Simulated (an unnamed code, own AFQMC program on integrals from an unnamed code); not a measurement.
# CH2N (doublet): AFQMC on the coupled-cluster ladder at distance N1–C2 = 1.940 Å, cc-pVDZ, part 2 of 2

unnamed code, Gaussian basis, and an in-house AFQMC program on its integrals; all values are calculated; cc-pVDZ, frozen cores.

### Step 9. CCSDT(Q) on UHF

Input file in.yaml:

```yaml
crystal:
  periodic: [false, false, false]
  atoms:
    - {symbol: N, position_ang: [0.000000, -0.271339, 0.864587]}
    - {symbol: C, position_ang: [0.000000, 0.309555, -0.986402]}
    - {symbol: H, position_ang: [0.000000, 0.435943, 1.599265]}
    - {symbol: H, position_ang: [0.000000, -0.354005, -1.859827]}
basis:
  gaussian: {orbitals: cc-pVDZ}
magnetization: {spin_polarized: true, initial_magnetization: 1}
correlation: {method: ccsdt_q, electrons: outside_noble_gas}
```

Launch:

```bash
$ dft run in.yaml --threads 1 --pin off --events-out ev --progress --plain --max-ram 1382MiB
```

Standard output, cut to the lines that bear on the results:

```text
Functional definition: HF
  name "HF"
  cite "Fock, Z. Phys. 61, 126 (1930) doi:10.1007/BF01340294"
  parent pbe
[...]
689 factors; integrals over basis functions are off by at most 1.5e-7 eV
[...]
mean field -2537.69476391 eV, -93.2585624624 hartree, gradient 1.8e-6 eV, S^2 2.124326; 18 other end points of the search recorded, 0 dependent functions left out
determinant -2537.69476391 eV, -93.2585624624 hartree, with singles and doubles -2544.60836960 eV, -93.5126327853 hartree
determinant -2537.56147924 eV, -93.2536643411 hartree, with singles and doubles -2544.43888169 eV, -93.5064042194 hartree
determinant -2536.64136180 eV, -93.2198506490 hartree, with singles and doubles -2543.60839876 eV, -93.4758845348 hartree
determinant -2536.58319151 eV, -93.2177129302 hartree, with singles and doubles -2544.02557746 eV, -93.4912155693 hartree
[...]
determinant -2537.69476391 eV, -93.2585624624 hartree, with singles and doubles -2544.68941339 eV, -93.5156110896 hartree
determinant -2537.56147924 eV, -93.2536643411 hartree, with singles and doubles -2544.52136716 eV, -93.5094355045 hartree
determinant -2535.56272906 eV, -93.1802116270 hartree, with singles and doubles -2544.30107104 eV, -93.5013397716 hartree
determinant -2535.54539336 eV, -93.1795745514 hartree, with singles and doubles -2544.32317014 eV, -93.5021518983 hartree
2 core orbitals not correlated: weight in the atoms' cores, before any rotation towards them, 1.000 or more for the frozen orbitals, at most 0.000 for the correlated occupied ones
reference -2537.69476391 eV, -93.2585624624 hartree; 6, 5 occupied and 30, 31 virtual orbitals, 689 factors
second order -5.39886492 eV of doubles, -0.00000000 eV of singles
cycle   1  -6.08382977 eV  change   -6.8e-1 eV  update   9.2e-2
[...]
cycle  52  -7.51108502 eV  change    5.5e-7 eV  update   3.0e-7
perturbative correction -0.08199867 eV, -0.0030133957 hartree
Total energy: -2545.28784760 eV, -93.5376031414 hartree
```

Wall time 18 s (1 thread of AMD EPYC 9R45 (Zen 5), shared host); peak memory 0.35 GiB.

From the report: ⟨S²⟩ of the determinant 2.124 (pure doublet: 0.75); correlation -7.5931 eV; T1 0.114; largest double amplitude 0.32. The determinant of CCSDT(Q) (⟨S²⟩ 2.12) is far from a pure spin state, so its energy mixes those of several spin states; high orders of coupled cluster remove much of that, low ones don't.

### Step 10. Phaseless AFQMC, CISD trial on UHF

It reads the integrals that the CCSD(T) run on this determinant wrote.

Launch:

```bash
$ afqmc ham --method phaseless --trial cisd --walkers 60 --populations 1 --least-time 40 --time-step 0.005 --steps-per-block 50 --equilibration-blocks 40 --max-blocks 300 --target-error 0.0008 --factor-cut 1e-05 --start spin_pure --seed 7850 --release-times 0.24,0.51,0.99,1.62,2.4 --release-step 0.03 --release-every 4 --taylor-order 6
```

Standard output:

```text
orbitals 36  electrons 6 5  factors 267 of 357
reference energy -93.25856139 Eh
CCSD correlation -0.25704827 Eh in 24 cycles, weight of the determinant in the CISD state 0.7243
energy of the start -93.447331 Eh
 block  time / (1/Eh)  mean weight  energy / Eh
     1     0.250  1.0021  -93.480057
     2     0.500  0.9986  -93.502171
     3     0.750  0.9992  -93.516838
     4     1.000  1.0012  -93.523954
     5     1.250  1.0036  -93.522438
     6     1.500  0.9999  -93.518292
     7     1.750  1.0005  -93.520756
     8     2.000  0.9999  -93.523323
     9     2.250  1.0018  -93.524628
    10     2.500  0.9983  -93.520751
    17     4.250  1.0016  -93.526651
    25     6.250  0.9979  -93.519742
    33     8.250  1.0005  -93.532872
    41    10.250  0.9978  -93.520128
    49    12.250  0.9995  -93.540735
    57    14.250  1.0003  -93.529179
    65    16.250  0.9989  -93.532832
    73    18.250  0.9984  -93.537592
    81    20.250  0.9988  -93.530608
    89    22.250  0.9966  -93.540167
    97    24.250  0.9996  -93.531555
   105    26.250  0.9984  -93.531805
   113    28.250  1.0020  -93.555839
   121    30.250  0.9991  -93.536436
   129    32.250  0.9980  -93.533666
   137    34.250  0.9987  -93.571854
   145    36.250  0.9998  -93.536418
   153    38.250  1.0005  -93.543983
   161    40.250  1.0011  -93.549124
   169    42.250  0.9997  -93.531565
   177    44.250  1.0015  -93.563324
   185    46.250  1.0003  -93.539647
   193    48.250  0.9995  -93.526711
   201    50.250  1.0018  -93.531964
   209    52.250  1.0024  -93.510966
   217    54.250  1.0013  -93.536683
   225    56.250  0.9986  -93.529003
   233    58.250  0.9981  -93.542454
   241    60.250  0.9997  -93.539272
   249    62.250  1.0005  -93.555246
   257    64.250  1.0016  -93.515941
   265    66.250  0.9972  -93.550650
   273    68.250  1.0002  -93.537792
   281    70.250  1.0017  -93.522860
   289    72.250  1.0011  -93.529139
   297    74.250  1.0028  -93.528318
   305    76.250  1.0013  -93.527217
   313    78.250  0.9995  -93.540448
   321    80.250  1.0000  -93.552984
   329    82.250  1.0013  -93.537439
   337    84.250  1.0017  -93.534389
blocks merged  error / Eh  count
     1  0.000720  300
     2  0.000896  150
     4  0.001116  75
     8  0.001148  37
    16  0.001276  18
    32  0.001613  9
released: time / (1/Eh)  energy / Eh  error  mean overlap
  0.24  -93.537878  0.001516  0.9959
  0.51  -93.537119  0.001680  0.9988
  0.99  -93.537464  0.001796  1.0107
  1.62  -93.536526  0.002202  1.0367
  2.40  -93.540931  0.002901  1.0716
energy -93.537754 +/- 0.001276 Eh
```

Energy -2545.2920 ± 0.0347 eV. Caveats: constraint bias not in the error; error above the target; large difference. The error still grows with block length (0.0312 to 0.0439 eV), so the bar may be too small.

### Step 11. Phaseless AFQMC, single-determinant trial on UHF

It reads the integrals that the CCSD(T) run on this determinant wrote.

Launch:

```bash
$ afqmc ham --method phaseless --trial hf --walkers 120 --populations 1 --least-time 40 --time-step 0.005 --steps-per-block 20 --equilibration-blocks 160 --max-blocks 600 --target-error 0.0024000000000000002 --factor-cut 1e-05 --start spin_pure --seed 9741 --taylor-order 6
```

Standard output:

```text
orbitals 36  electrons 6 5  factors 267 of 357
reference energy -93.25856139 Eh
CCSD correlation -0.25704827 Eh in 24 cycles, weight of the determinant in the CISD state 0.7243
energy of the start -93.278404 Eh
 block  time / (1/Eh)  mean weight  energy / Eh
     1     0.100  1.0012  -93.342556
     2     0.200  1.0031  -93.398800
     3     0.300  1.0013  -93.418176
     4     0.400  1.0008  -93.443529
     5     0.500  0.9996  -93.463611
     6     0.600  1.0014  -93.479181
     7     0.700  1.0006  -93.482538
     8     0.800  0.9986  -93.479049
     9     0.900  1.0013  -93.478469
    10     1.000  1.0009  -93.486286
    15     1.500  0.9980  -93.523034
    29     2.900  1.0000  -93.520889
    43     4.300  0.9989  -93.530689
    57     5.700  0.9996  -93.503678
    71     7.100  1.0003  -93.534560
    85     8.500  0.9999  -93.507506
    99     9.900  1.0012  -93.517968
   113    11.300  1.0022  -93.515015
   127    12.700  1.0007  -93.535963
   141    14.100  0.9990  -93.555375
   155    15.500  1.0000  -93.541524
   169    16.900  1.0005  -93.530520
   183    18.300  0.9975  -93.532494
   197    19.700  1.0011  -93.546601
   211    21.100  1.0008  -93.582160
   225    22.500  1.0004  -93.538772
   239    23.900  1.0013  -93.543543
   253    25.300  0.9975  -93.518755
   267    26.700  1.0012  -93.526718
   281    28.100  1.0012  -93.518319
   295    29.500  0.9992  -93.524097
   309    30.900  1.0022  -93.506471
   323    32.300  1.0004  -93.528194
   337    33.700  1.0003  -93.533043
   351    35.100  1.0017  -93.550779
   365    36.500  0.9989  -93.505913
   379    37.900  1.0006  -93.505540
   393    39.300  0.9998  -93.559655
   407    40.700  1.0015  -93.539262
   421    42.100  0.9993  -93.545448
   435    43.500  1.0014  -93.531516
   449    44.900  1.0037  -93.564630
   463    46.300  1.0000  -93.539933
   477    47.700  1.0018  -93.546604
   491    49.100  1.0003  -93.517298
   505    50.500  0.9994  -93.504083
   519    51.900  1.0003  -93.522735
   533    53.300  1.0011  -93.545819
   547    54.700  0.9994  -93.504632
blocks merged  error / Eh  count
     1  0.000967  400
     2  0.001271  200
     4  0.001640  100
     8  0.002056  50
    16  0.002293  25
    32  0.002729  12
energy -93.534393 +/- 0.002293 Eh
```

Energy -2545.2005 ± 0.0624 eV. Caveats: constraint bias not in the error; large difference.

### Step 12. All levels side by side

On the UHF determinant, counted from CCSDT(Q) (a yardstick, not exact):

| level | energy (eV) | from CCSDT(Q) (kcal/mol) | statistical error (kcal/mol) |
| --- | --- | --- | --- |
| HF | -2537.6947 | +175.10 |  |
| MP2 | -2543.0936 | +50.60 |  |
| CCSD | -2544.6894 | +13.80 |  |
| CCSD(T) | -2545.0026 | +6.58 |  |
| CCSDT(Q) | -2545.2878 | 0.00 |  |
| Phaseless AFQMC, CISD trial, step 0.005, 60 walkers | -2545.2920 | -0.09 | 0.80 |
| Phaseless AFQMC, single-determinant trial, step 0.005, 120 walkers | -2545.2005 | +2.01 | 1.44 |

The functionals' totals stand on their own zeros and serve differences with other points: PBE -2548.637 eV; r2SCAN -2550.438 eV; PBE0 -2548.552 eV; B3LYP -2551.766 eV; wB97M-V -2550.248 eV; B2PLYP -2548.955 eV.

### Step 13. Outcome

The summary covers parts 1 to 2.

| quantity | value |
| --- | --- |
| CCSD(T) on UHF from CCSDT(Q) | +6.58 kcal/mol |
| Phaseless AFQMC, CISD trial on UHF from CCSDT(Q) | -0.09 ± 0.80 kcal/mol |
| Phaseless AFQMC, single-determinant trial on UHF from CCSDT(Q) | +2.01 ± 1.44 kcal/mol |

In words: On UHF the phaseless walk with the CISD trial lies -0.09 kcal/mol from CCSDT(Q), within three error bars. Error bars are statistical and leave out the constraint, the time step and what remains of the start.
